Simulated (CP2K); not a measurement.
**C3H3N (acrylonitrile) at BLYP-D3(BJ)/DZVP-MOLOPT-SR-GTH (core potential)**

Aim: the vertical ionisation energy of C3H3N (acrylonitrile) at BLYP-D3(BJ)/DZVP-MOLOPT-SR-GTH (core potential), from 2 runs. 

Program for the calculation: CP2K 2026.2.

2 further runs of the same task are left out: 2 that didn't finish.

**Measured values to compare with.**

NIST CCCBDB quotes, for the gas: dipole moment 3.87 D.

How close the calculation comes is told below.

### Step 1. The structure to begin with

C3H3N: 7 atoms, total charge 0, spin state singlet. As SMILES, `C=CC#N`. Geometry: relaxed at PBE0-D4/def2-TZVP.

Bond lengths: C1–C2 1.329 Å, C2–C3 1.423 Å, C3–N4 1.152 Å, C1–H5 1.083 Å, C1–H6 1.083 Å, C2–H7 1.085 Å. Angles: C1–C2–C3 122.7°, C2–C3–N4 178.9°, C1–C2–H7 121.5°, C3–C2–H7 115.8°, C2–C1–H5 121.6°, C2–C1–H6 120.6°, H5–C1–H6 117.9°.

### Step 2. The energy at BLYP-D3(BJ)/DZVP-MOLOPT-SR-GTH (core potential)

The input, molecule.xyz:

```xyz
7

C     -0.540840     0.829550    -0.350560
C      0.371580     0.105220     0.289410
C      0.413320    -1.315880     0.218830
N      0.465120    -2.465750     0.175380
H     -1.304630     0.366690    -0.963300
H     -0.540500     1.909410    -0.272510
H      1.135950     0.570750     0.902750
```

The input, molecule.inp:

```
&FORCE_EVAL
   METHOD Quickstep
   &DFT
      BASIS_SET_FILE_NAME BASIS_MOLOPT
      POTENTIAL_FILE_NAME GTH_POTENTIALS
      CHARGE 0
      MULTIPLICITY 1
      &QS
         METHOD GPW
         EPS_DEFAULT 1.0E-10
      &END QS
      &MGRID
         CUTOFF 400
         REL_CUTOFF 50
         NGRIDS 4
      &END MGRID
      &POISSON
         PERIODIC NONE
         POISSON_SOLVER MULTIPOLE
      &END POISSON
      &SCF
         SCF_GUESS ATOMIC
         EPS_SCF 1.0E-06
         MAX_SCF 40
         &OT ON
            MINIMIZER DIIS
            PRECONDITIONER FULL_ALL
         &END OT
         &OUTER_SCF
            EPS_SCF 1.0E-06
            MAX_SCF 8
         &END OUTER_SCF
      &END SCF
      &XC
         &XC_FUNCTIONAL BLYP
         &END XC_FUNCTIONAL
         &VDW_POTENTIAL
            POTENTIAL_TYPE PAIR_POTENTIAL
            &PAIR_POTENTIAL
               TYPE DFTD3(BJ)
               PARAMETER_FILE_NAME dftd3.dat
               REFERENCE_FUNCTIONAL BLYP
               R_CUTOFF 15
            &END PAIR_POTENTIAL
         &END VDW_POTENTIAL
      &END XC
      &PRINT
         &MOMENTS
            PERIODIC F
            REFERENCE COM
            MAX_MOMENT 1
         &END MOMENTS
         &MO_CUBES
            NLUMO 1
            NHOMO -1
            WRITE_CUBE F
         &END MO_CUBES
         &HIRSHFELD OFF
         &END HIRSHFELD
      &END PRINT
   &END DFT
   &SUBSYS
      &CELL
         ABC [angstrom] 9.4 11.4 8.9
         PERIODIC NONE
      &END CELL
      &TOPOLOGY
         COORD_FILE_NAME molecule.xyz
         COORD_FILE_FORMAT XYZ
         &CENTER_COORDINATES
         &END CENTER_COORDINATES
      &END TOPOLOGY
      &KIND C
         BASIS_SET DZVP-MOLOPT-SR-GTH-q4
         POTENTIAL GTH-BLYP-q4
      &END KIND
      &KIND N
         BASIS_SET DZVP-MOLOPT-SR-GTH-q5
         POTENTIAL GTH-BLYP-q5
      &END KIND
      &KIND H
         BASIS_SET DZVP-MOLOPT-SR-GTH-q1
         POTENTIAL GTH-BLYP-q1
      &END KIND
   &END SUBSYS
&END FORCE_EVAL
&GLOBAL
   PROJECT molecule
   RUN_TYPE ENERGY
   PRINT_LEVEL MEDIUM
&END GLOBAL
```

On the command line:

```
$ OMP_NUM_THREADS=1 cp2k.psmp molecule.inp > molecule.out
```

Standard output:

```text
CP2K| version string:                                       CP2K version 2026.2
[...]
 GLOBAL| Method name                                                        CP2K
[...]
 GLOBAL| Run type                                                         ENERGY
[...]
 DFT| Spin restricted Kohn-Sham (RKS) calculation                            RKS
 DFT| Multiplicity                                                             1
[...]
 DFT| Charge                                                                   0
[...]
 FUNCTIONAL| BECKE88:
 FUNCTIONAL| LYP:
[...]
 QS| Method:                                                                 GPW
[...]
 QS| Density cutoff [a.u.]:                                                200.0
[...]
 QS| Relative density cutoff [a.u.]:                                        25.0
[...]
                             - Atoms:                                          7
[...]
                             - Spherical basis functions:                     67
[...]
 Number of electrons:                                                         20
[...]
     1 OT DIIS     0.15E+00    0.7     0.20933784       -26.4261088880 -2.64E+01
[...]
    33 OT DIIS     0.15E+00    0.8     0.00000056       -28.6659509820 -3.89E-11
  *** SCF run converged in    33 steps ***
[...]
  Overlap energy of the core charge distribution:               0.00000939822870
  Self energy of the core charge distribution:                -69.21579343638236
  Core Hamiltonian energy:                                     21.20385549249144
  Hartree energy:                                              27.98144383170991
  Exchange-correlation energy:                                 -8.62636879866915
  Dispersion energy:                                           -0.00909746936140
  Total energy:                                               -28.66595098198285
[...]
                     Mulliken Population Analysis
 #  Atom  Element  Kind  Atomic population                           Net charge
       1     C        1          4.043268                             -0.043268
       2     C        1          4.020168                             -0.020168
       3     C        1          3.678023                              0.321977
       4     N        2          5.432282                             -0.432282
       5     H        3          0.943726                              0.056274
       6     H        3          0.944666                              0.055334
       7     H        3          0.937866                              0.062134
 # Total charge                             20.000000                 -0.000000
[...]
  Dipole moment [Debye]
    X= -0.4668365E+00 Y=  0.3895532E+01 Z= -0.7290653E-01  Total=      3.9240825
[...]
 HOMO - LUMO gap [eV] :    4.672062
 ENERGY| Total FORCE_EVAL ( QS ) energy [hartree]            -28.665950981982853
[...]
```

Wall time 27 s (1 thread of Arm Neoverse V2, shared host); peak memory 0.8 GiB.

### Step 3. The doublet cation, same level

The input, job.inp:

```
&GLOBAL
 PROJECT_NAME job
 RUN_TYPE ENERGY
 PRINT_LEVEL MEDIUM
&END GLOBAL
&FORCE_EVAL
 METHOD Quickstep
 &DFT
  BASIS_SET_FILE_NAME BASIS_MOLOPT
  POTENTIAL_FILE_NAME GTH_POTENTIALS
  CHARGE 1
  MULTIPLICITY 2
  UKS T
  &QS
   METHOD GPW
   EPS_DEFAULT 1.0E-10
  &END QS
  ! real-space grids
  &MGRID
   CUTOFF 400
   REL_CUTOFF 50
   NGRIDS 4
  &END MGRID
  &POISSON
   PERIODIC NONE
   POISSON_SOLVER MULTIPOLE
  &END POISSON
  &SCF
   SCF_GUESS ATOMIC
   EPS_SCF 1.0E-06
   MAX_SCF 30
   &OT ON
    MINIMIZER DIIS
    PRECONDITIONER FULL_SINGLE_INVERSE
   &END OT
   &OUTER_SCF
    EPS_SCF 1.0E-06
    MAX_SCF 10
   &END OUTER_SCF
  &END SCF
  &XC
   &XC_FUNCTIONAL BLYP
   &END XC_FUNCTIONAL
   &VDW_POTENTIAL
    POTENTIAL_TYPE PAIR_POTENTIAL
    &PAIR_POTENTIAL
     TYPE DFTD3(BJ)
     PARAMETER_FILE_NAME dftd3.dat
     REFERENCE_FUNCTIONAL BLYP
     R_CUTOFF 15
    &END PAIR_POTENTIAL
   &END VDW_POTENTIAL
  &END XC
  &PRINT
   &MOMENTS
    PERIODIC F
    REFERENCE COM
    MAX_MOMENT 1
   &END MOMENTS
   &MO_CUBES
    NLUMO 1
    NHOMO -1
    WRITE_CUBE F
   &END MO_CUBES
   &HIRSHFELD OFF
   &END HIRSHFELD
  &END PRINT
 &END DFT
 &SUBSYS
  ! vacuum box
  &CELL
   ABC [angstrom] 9.4 11.4 8.9
   PERIODIC NONE
  &END CELL
  &COORD
   C     -0.540840     0.829550    -0.350560
   C      0.371580     0.105220     0.289410
   C      0.413320    -1.315880     0.218830
   N      0.465120    -2.465750     0.175380
   H     -1.304630     0.366690    -0.963300
   H     -0.540500     1.909410    -0.272510
   H      1.135950     0.570750     0.902750
  &END COORD
  &TOPOLOGY
   &CENTER_COORDINATES
   &END CENTER_COORDINATES
  &END TOPOLOGY
  &KIND C
   BASIS_SET DZVP-MOLOPT-SR-GTH-q4
   POTENTIAL GTH-BLYP-q4
  &END KIND
  &KIND N
   BASIS_SET DZVP-MOLOPT-SR-GTH-q5
   POTENTIAL GTH-BLYP-q5
  &END KIND
  &KIND H
   BASIS_SET DZVP-MOLOPT-SR-GTH-q1
   POTENTIAL GTH-BLYP-q1
  &END KIND
 &END SUBSYS
&END FORCE_EVAL
```

On the command line:

```
$ OMP_NUM_THREADS=1 cp2k.psmp job.inp > job.out
```

Standard output, cut to the lines that bear on the results:

```text
CP2K| version string:                                       CP2K version 2026.2
[...]
 GLOBAL| Method name                                                        CP2K
[...]
 GLOBAL| Run type                                                         ENERGY
[...]
 DFT| Spin unrestricted (spin-polarized) Kohn-Sham calculation               UKS
 DFT| Multiplicity                                                             2
[...]
 DFT| Charge                                                                   1
[...]
 FUNCTIONAL| BECKE88:
 FUNCTIONAL| LYP:
[...]
 QS| Method:                                                                 GPW
[...]
 QS| Density cutoff [a.u.]:                                                200.0
[...]
 QS| Relative density cutoff [a.u.]:                                        25.0
[...]
                             - Atoms:                                          7
[...]
                             - Spherical basis functions:                     67
[...]
 Number of electrons:                                                         10
[...]
     1 OT DIIS     0.80E-01    1.4     0.09390045       -25.9963111920 -2.60E+01
[...]
    17 OT DIIS     0.80E-01    1.5     0.00000061       -28.2829766542 -3.98E-10
  *** SCF run converged in    17 steps ***
[...]
  Overlap energy of the core charge distribution:               0.00000939822870
  Self energy of the core charge distribution:                -69.21579343638236
  Core Hamiltonian energy:                                     20.87187568050575
  Hartree energy:                                              28.37380111281571
  Exchange-correlation energy:                                 -8.30377193996251
  Dispersion energy:                                           -0.00909746936140
  Total energy:                                               -28.28297665415612
[...]
                     Mulliken Population Analysis
 #  Atom  Element  Kind  Atomic population (alpha,beta) Net charge  Spin moment
       1     C        1         2.102072     1.690628     0.207300     0.411444
       2     C        1         2.042613     1.800982     0.156405     0.241631
       3     C        1         1.798817     1.778472     0.422711     0.020346
[...]
  Dipole moment [Debye]
    X= -0.9189064E+00 Y=  0.5017082E+01 Z= -0.3354081E+00  Total=      5.1115554
[...]
 HOMO - LUMO gap [eV] :    1.450779
 ENERGY| Total FORCE_EVAL ( QS ) energy [hartree]            -28.282976654156119
[...]
```

Wall time 74 s (1 thread of Arm Neoverse V2, shared host); peak memory 1 GiB.

### Step 4. Results

At BLYP-D3(BJ)/DZVP-MOLOPT-SR-GTH (core potential):

| quantity | value |
| --- | --- |
| singlet C3H3N: total energy | -28.66595 Eh |
| singlet C3H3N: dipole moment | 3.92 D |
| singlet C3H3N: HOMO energy | -7.02 eV |
| singlet C3H3N: LUMO energy | -2.34 eV |
| singlet C3H3N: HOMO–LUMO gap | 4.67 eV |
| singlet C3H3N: dispersion energy | -23.89 kJ/mol |
| doublet cation: total energy | -28.28298 Eh |
| doublet cation: HOMO energy (highest over α and β) | -15.08 eV |
| doublet cation: LUMO energy (lowest over α and β) | -13.83 eV |
| doublet cation: dispersion energy | -23.89 kJ/mol |
| doublet cation: ⟨S²⟩ | 0.757 |
| vertical ionisation energy (to the doublet cation) | 10.421 eV |

In words: The vertical ionisation energy comes to 10.42 eV (240 kcal/mol). −ε(HOMO) before ionisation, 7.02 eV, is 3.41 eV below this ionisation energy. At BLYP-D3(BJ)/DZVP-MOLOPT-SR-GTH: Experiment gives 3.87 D for the dipole moment (NIST CCCBDB), so the computed value is 0.05 D (1.4 %) too high.
